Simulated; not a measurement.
# BNH (doublet): one geometry, many settings at angle B1–N2–H3 = 155.8°

What do other methods and options give for BNH (doublet) at this geometry, and how long do they take?

The runs use an electronic-structure code, Gaussian basis; the settings change from run to run.

15 further runs of the same task are left out: 2 for a known fault of the program, 1 for a mislabelled method, 8 that didn't finish, 4 set aside as unsound or not needed.

**1. The geometry**

The geometry derives from a PBE0/def2-TZVP stationary point (not a proven minimum). One angle is set to the value named; bond lengths are kept.

3 atoms, charge 0, spin multiplicity 2.

Atoms are counted from 1 here; the program's logs count them from 0.

Bond lengths: B1–N2 1.234 Å, N2–H3 0.993 Å. Angles: B1–N2–H3 155.8°.

**2. BCCD(T) on ROHF/STO-3G**

Contents of in.yaml:

```yaml
crystal:
  periodic: [false, false, false]
  atoms:
    - {symbol: B, position_ang: [0.142210, 0.000000, 0.739114]}
    - {symbol: N, position_ang: [-0.116364, 0.000000, -0.467029]}
    - {symbol: H, position_ang: [0.091711, 0.000000, -1.437614]}
basis:
  gaussian: {orbitals: STO-3G}
magnetization: {spin_polarized: false, initial_magnetization: 1}
correlation: {method: bccd_t, electrons: outside_noble_gas}
scf: {lower_state_search: off}
output: {forces: true}
```

Started as:

```
$ dft run in.yaml --threads 1 --pin off --events-out ev --progress --plain --max-ram 2393MiB
```

Output:

```text
Functional definition: HF
  name "HF"
  cite "Fock, Z. Phys. 61, 126 (1930) doi:10.1007/BF01340294"
  parent pbe
  exchange = exact_x
  correlation = 0
these checks for a lower state are left out or cut short: starts, cluster_reference, orbital_swaps, neighbouring_geometries, increment
143 factors; integrals over basis functions are off by at most 8.0e-5 eV
mean field evaluation 1: about -2136.2671 eV, gradient 2.1e1 eV
mean field evaluation 2: about -2136.2827 eV, gradient 2.1e1 eV
mean field evaluation 4: about -2138.3833 eV, gradient 2.3e0 eV
mean field evaluation 8: about -2138.4428 eV, gradient 1.1e-4 eV
mean field -2138.44087009 eV, -78.5862524887 hartree, gradient 1.1e-6 eV, S^2 0.750000; 0 other end points of the search recorded, 0 dependent functions left out
2 core orbitals not correlated: weight in the atoms' cores, before any rotation towards them, 1.000 or more for the frozen orbitals, at most 0.000 for the correlated occupied ones
reference -2138.44087009 eV, -78.5862524887 hartree; 5, 4 occupied and 4, 5 virtual orbitals, 143 factors
second order -2.97074814 eV of doubles, -0.03215869 eV of singles
cycle   1  -3.04900818 eV  change   -4.3e-2 eV  update   1.1e-1
cycle   2  -3.30065077 eV  change   -2.5e-1 eV  update   4.9e-2
cycle   3  -3.43737259 eV  change   -1.4e-1 eV  update   2.7e-2
cycle   4  -3.44506155 eV  change   -7.7e-3 eV  update   8.9e-3
cycle   5  -3.44940038 eV  change   -4.3e-3 eV  update   3.1e-3
cycle   6  -3.44907988 eV  change    3.2e-4 eV  update   1.3e-3
cycle   7  -3.44971399 eV  change   -6.3e-4 eV  update   5.3e-4
cycle   8  -3.45060555 eV  change   -8.9e-4 eV  update   3.5e-4
cycle   9  -3.45100390 eV  change   -4.0e-4 eV  update   1.8e-4
cycle  10  -3.45110006 eV  change   -9.6e-5 eV  update   4.2e-5
cycle  11  -3.45111504 eV  change   -1.5e-5 eV  update   1.3e-5
cycle  12  -3.45111382 eV  change    1.2e-6 eV  update   4.6e-6
cycle  13  -3.45111369 eV  change    1.3e-7 eV  update   1.9e-6
perturbative correction -0.17641268 eV, -0.0064830465 hartree
the calculation of the forces begins
mean field evaluation 16: about -2138.4409 eV, gradient 1.1e-6 eV
Total energy: -2142.06839647 eV, -78.7195616240 hartree
Atom 0 at     0.142210     0.000000     0.739114 Å, force    -0.196105    -0.000000     1.257528 eV/Å
Atom 1 at    -0.116364     0.000000    -0.467029 Å, force     0.177782     0.000000     1.527196 eV/Å
Atom 2 at     0.091711     0.000000    -1.437614 Å, force     0.018323    -0.000000    -2.784724 eV/Å
Dipole moment:     0.075148     0.000000    -0.125405 e Å
Checks for a lower state left out: starts, cluster_reference, orbital_swaps, neighbouring_geometries, increment
```

It took 0.33 s on 1 thread of Arm Neoverse V1, shared host.

From the report: correlation -3.6275 eV; largest double amplitude 0.12.

**3. CASCI(3,6)/6-31G**

Contents of in.yaml:

```yaml
crystal:
  periodic: [false, false, false]
  atoms:
    - {symbol: B, position_ang: [0.142210, 0.000000, 0.739114]}
    - {symbol: N, position_ang: [-0.116364, 0.000000, -0.467029]}
    - {symbol: H, position_ang: [0.091711, 0.000000, -1.437614]}
basis:
  gaussian: {orbitals: 6-31G}
magnetization: {spin_polarized: false, initial_magnetization: 1}
correlation: {active_space: {window: {electrons: 3, orbitals: 6}, fixed_orbitals: true}}
```

The command is unchanged.

Output:

```text
Functional definition: HF
  name "HF"
  cite "Fock, Z. Phys. 61, 126 (1930) doi:10.1007/BF01340294"
  parent pbe
  exchange = exact_x
  correlation = 0
290 factors; integrals over basis functions are off by at most 2.5e-4 eV
mean field evaluation 1: about -2163.0474 eV, gradient 3.3e1 eV
mean field evaluation 2: about -2163.0503 eV, gradient 3.3e1 eV
mean field evaluation 4: about -2166.3150 eV, gradient 2.8e0 eV
mean field evaluation 8: about -2166.3805 eV, gradient 1.5e-3 eV
mean field evaluation 16: about -2166.3365 eV, gradient 1.5e0 eV
mean field evaluation 32: about -2164.0984 eV, gradient 1.5e0 eV
mean field -2166.38048116 eV, -79.6130142573 hartree, gradient 3.0e-6 eV, S^2 0.750000; 6 other end points of the search recorded, 0 dependent functions left out
reference -2166.38048116 eV, -79.6130142573 hartree; 7, 6 occupied and 13, 14 virtual orbitals, 290 factors
state -2166.73329317 eV, -79.6259798594 hartree
Total energy: -2166.73329317 eV, -79.6259798594 hartree
```

It took 0.21 s on 1 thread of Arm Neoverse V1, shared host.

From the report: 44 determinants; active occupations 1.97, 1.00, 0.03, 0.00, 0.00, 0.00.

**4. MP2 on UHF/def2-mTZVP**

Contents of in.yaml:

```yaml
crystal:
  periodic: [false, false, false]
  atoms:
    - {symbol: B, position_ang: [0.142210, 0.000000, 0.739114]}
    - {symbol: N, position_ang: [-0.116364, 0.000000, -0.467029]}
    - {symbol: H, position_ang: [0.091711, 0.000000, -1.437614]}
basis:
  gaussian: {orbitals: def2-mTZVP}
magnetization: {spin_polarized: true, initial_magnetization: 1}
correlation: {method: mp2, electrons: outside_noble_gas}
scf: {lower_state_search: off}
```

The command is unchanged.

Output:

```text
Functional definition: HF
  name "HF"
  cite "Fock, Z. Phys. 61, 126 (1930) doi:10.1007/BF01340294"
  parent pbe
  exchange = exact_x
  correlation = 0
these checks for a lower state are left out or cut short: stability, starts, cluster_reference, orbital_swaps, neighbouring_geometries, increment
367 factors; integrals over basis functions are off by at most 9.6e-4 eV
mean field evaluation 1: about -2163.8569 eV, gradient 2.8e1 eV
mean field evaluation 2: about -2163.8590 eV, gradient 2.8e1 eV
mean field evaluation 4: about -2167.7554 eV, gradient 3.0e0 eV
mean field evaluation 8: about -2167.9761 eV, gradient 3.8e-1 eV
mean field evaluation 16: about -2167.9882 eV, gradient 2.9e-6 eV
mean field -2167.98822188 eV, -79.6720976390 hartree, gradient 2.9e-6 eV, S^2 0.841226; 0 other end points of the search recorded, 0 dependent functions left out
2 core orbitals not correlated: weight in the atoms' cores, before any rotation towards them, 1.000 or more for the frozen orbitals, at most 0.000 for the correlated occupied ones
reference -2167.98822188 eV, -79.6720976390 hartree; 5, 4 occupied and 34, 35 virtual orbitals, 367 factors
second order -6.11401558 eV of doubles, -0.00000000 eV of singles
Total energy: -2174.10223747 eV, -79.8967835674 hartree
Checks for a lower state left out: stability, starts, cluster_reference, orbital_swaps, neighbouring_geometries, increment
```

It took 0.18 s on 1 thread of Arm Neoverse V1, shared host.

From the report: ⟨S²⟩ of the determinant 0.841 (pure doublet: 0.75).

**5. CASSCF(5,3)/STO-3G**

Contents of in.yaml:

```yaml
crystal:
  periodic: [false, false, false]
  atoms:
    - {symbol: B, position_ang: [0.142210, 0.000000, 0.739114]}
    - {symbol: N, position_ang: [-0.116364, 0.000000, -0.467029]}
    - {symbol: H, position_ang: [0.091711, 0.000000, -1.437614]}
basis:
  gaussian: {orbitals: STO-3G}
magnetization: {spin_polarized: false, initial_magnetization: 1}
correlation: {active_space: {window: {electrons: 5, orbitals: 3}}}
```

Same command.

Output:

```text
Functional definition: HF
  name "HF"
  cite "Fock, Z. Phys. 61, 126 (1930) doi:10.1007/BF01340294"
  parent pbe
  exchange = exact_x
  correlation = 0
143 factors; integrals over basis functions are off by at most 8.0e-5 eV
mean field evaluation 1: about -2136.2671 eV, gradient 2.1e1 eV
mean field evaluation 2: about -2136.2827 eV, gradient 2.1e1 eV
mean field evaluation 4: about -2138.3833 eV, gradient 2.3e0 eV
mean field evaluation 8: about -2138.4428 eV, gradient 1.1e-4 eV
mean field evaluation 16: about -2136.6359 eV, gradient 3.8e0 eV
mean field evaluation 32: about -2135.5804 eV, gradient 4.9e-1 eV
mean field -2138.44087009 eV, -78.5862524887 hartree, gradient 1.1e-6 eV, S^2 0.750000; 4 other end points of the search recorded, 0 dependent functions left out
reference -2138.44087009 eV, -78.5862524887 hartree; 7, 6 occupied and 4, 5 virtual orbitals, 143 factors
state -2138.44087009 eV, -78.5862524887 hartree
Total energy: -2138.44087009 eV, -78.5862524887 hartree
```

It took 0.15 s on 1 thread of Arm Neoverse V1, shared host.

From the report: 3 determinants; active occupations 2.00, 2.00, 1.00. With so small a space the active step adds no correlation: the energy is the mean field's.

**6. CCSD/6-31G**

in.yaml, as its differences from that of step 5:

```diff
@@ -7,4 +7,5 @@
 basis:
-  gaussian: {orbitals: STO-3G}
+  gaussian: {orbitals: 6-31G, point_charges: [{charge: 0.50, position_ang: [3.008, 0.083, -0.897]}]}
 magnetization: {spin_polarized: false, initial_magnetization: 1}
-correlation: {active_space: {window: {electrons: 5, orbitals: 3}}}
+hamiltonian: {xc: {name: PBE}}
+correlation: {method: ccsd, electrons: all}
```

Launched as before.

Output:

```text
Functional definition: PBE
  name "PBE"
  cite "Perdew, Burke & Ernzerhof, Phys. Rev. Lett. 77, 3865 (1996) doi:10.1103/PhysRevLett.77.3865"
  parent pbe
  parameter kappa = 0.804
  parameter beta = 0.06672455060314922
  exchange = pbe_x(kappa = kappa, mu = beta*pi^2/3)
  correlation = pbe_c(beta = beta)
290 factors; integrals over basis functions are off by at most 2.5e-4 eV
mean field evaluation 1: about -2167.6902 eV, gradient 6.4e1 eV
mean field evaluation 2: about -2167.6840 eV, gradient 6.5e1 eV
mean field evaluation 4: about -2173.2128 eV, gradient 3.1e1 eV
mean field evaluation 8: about -2176.4689 eV, gradient 3.1e-1 eV
mean field evaluation 16: about -2176.4691 eV, gradient 1.5e-5 eV
mean field evaluation 32: about -2142.4899 eV, gradient 3.3e1 eV
mean field -2176.46913245 eV, -79.9837653536 hartree, gradient 9.1e-7 eV, S^2 0.750000; 0 other end points of the search recorded, 0 dependent functions left out
mean field evaluation 64: about -2166.2933 eV, gradient 3.6e0 eV
reference -2166.07980097 eV, -79.6019644641 hartree; 7, 6 occupied and 13, 14 virtual orbitals, 290 factors
second order -4.63360705 eV of doubles, -0.28035012 eV of singles
cycle   1  -4.56411019 eV  change    3.4e-1 eV  update   9.5e-2
cycle   2  -4.78959316 eV  change   -2.3e-1 eV  update   3.3e-2
cycle   3  -4.89058157 eV  change   -1.0e-1 eV  update   2.0e-2
cycle   4  -4.89648264 eV  change   -5.9e-3 eV  update   6.3e-3
cycle   5  -4.89920725 eV  change   -2.7e-3 eV  update   3.2e-3
cycle   6  -4.89971872 eV  change   -5.1e-4 eV  update   1.5e-3
cycle   7  -4.90007450 eV  change   -3.6e-4 eV  update   7.3e-4
cycle   8  -4.90066994 eV  change   -6.0e-4 eV  update   3.8e-4
cycle   9  -4.90058519 eV  change    8.5e-5 eV  update   1.5e-4
cycle  10  -4.90064738 eV  change   -6.2e-5 eV  update   5.7e-5
cycle  11  -4.90063750 eV  change    9.9e-6 eV  update   3.6e-5
cycle  12  -4.90063477 eV  change    2.7e-6 eV  update   1.8e-5
cycle  13  -4.90062798 eV  change    6.8e-6 eV  update   5.2e-6
Total energy: -2170.98042896 eV, -79.7820592208 hartree
```

Wall time 0.81 s (1 thread of Arm Neoverse V1, shared host).

From the report: correlation -4.9006 eV; T1 0.021; largest double amplitude 0.08. The orbitals are Kohn-Sham ones, so correlation energy and T1 don't compare with those on Hartree-Fock orbitals.

**7. CCSD(T) on ROHF/aug-cc-pVDZ**

Contents of in.yaml:

```yaml
crystal:
  periodic: [false, false, false]
  atoms:
    - {symbol: B, position_ang: [0.142210, 0.000000, 0.739114]}
    - {symbol: N, position_ang: [-0.116364, 0.000000, -0.467029]}
    - {symbol: H, position_ang: [0.091711, 0.000000, -1.437614]}
basis:
  gaussian: {orbitals: aug-cc-pVDZ}
magnetization: {spin_polarized: false, initial_magnetization: 1}
hamiltonian: {pseudopotentials: {relativity: scalar}}
correlation: {method: ccsd_t, electrons: all}
```

Launched as before.

Output:

```text
Functional definition: HF
  name "HF"
  cite "Fock, Z. Phys. 61, 126 (1930) doi:10.1007/BF01340294"
  parent pbe
  exchange = exact_x
  correlation = 0
543 factors; integrals over basis functions are off by at most 8.9e-4 eV
mean field evaluation 1: about -2164.1836 eV, gradient 3.9e1 eV
mean field evaluation 2: about -2164.1847 eV, gradient 3.9e1 eV
mean field evaluation 4: about -2168.3515 eV, gradient 3.6e0 eV
mean field evaluation 8: about -2168.4564 eV, gradient 1.2e-1 eV
mean field evaluation 16: about -2168.4477 eV, gradient 9.7e-1 eV
mean field evaluation 32: about -2166.3106 eV, gradient 1.4e-4 eV
mean field evaluation 64: about -2166.3105 eV, gradient 1.1e-1 eV
mean field -2168.45663933 eV, -79.6893116629 hartree, gradient 1.1e-6 eV, S^2 0.750000; 5 other end points of the search recorded, 0 dependent functions left out
mean field evaluation 96: about -2168.4862 eV, gradient 1.3e0 eV
determinant -2168.45663933 eV, -79.6893116629 hartree, with singles and doubles -2175.25808418 eV, -79.9392601508 hartree
determinant -2166.31061821 eV, -79.6104468411 hartree, with singles and doubles -2172.61456299 eV, -79.8421125389 hartree
reference -2168.45663933 eV, -79.6893116629 hartree; 7, 6 occupied and 48, 49 virtual orbitals, 543 factors
second order -6.45875510 eV of doubles, -0.02855667 eV of singles
cycle   1  -6.78367133 eV  change   -2.1e-1 eV  update   1.7e-2
cycle   2  -6.79538480 eV  change   -1.2e-2 eV  update   4.9e-3
cycle   3  -6.79517376 eV  change    2.1e-4 eV  update   2.3e-3
cycle   4  -6.79612331 eV  change   -9.5e-4 eV  update   8.9e-4
cycle   5  -6.79650157 eV  change   -3.8e-4 eV  update   5.1e-4
cycle   6  -6.79682587 eV  change   -3.2e-4 eV  update   3.1e-4
cycle   7  -6.79689400 eV  change   -6.8e-5 eV  update   1.6e-4
cycle   8  -6.79685484 eV  change    3.9e-5 eV  update   6.5e-5
cycle   9  -6.79681789 eV  change    3.7e-5 eV  update   2.9e-5
cycle  10  -6.79680083 eV  change    1.7e-5 eV  update   1.4e-5
cycle  11  -6.79679817 eV  change    2.7e-6 eV  update   6.9e-6
perturbative correction -0.28740688 eV, -0.0105620078 hartree
Total energy: -2175.54084438 eV, -79.9496513965 hartree
Relativity: scalar
```

Run time: 3.7 s. Hardware: 1 thread of Arm Neoverse V1, shared host.

From the report: correlation -7.0842 eV; T1 0.023; largest double amplitude 0.04.

(Continued in part 2 of 2.)
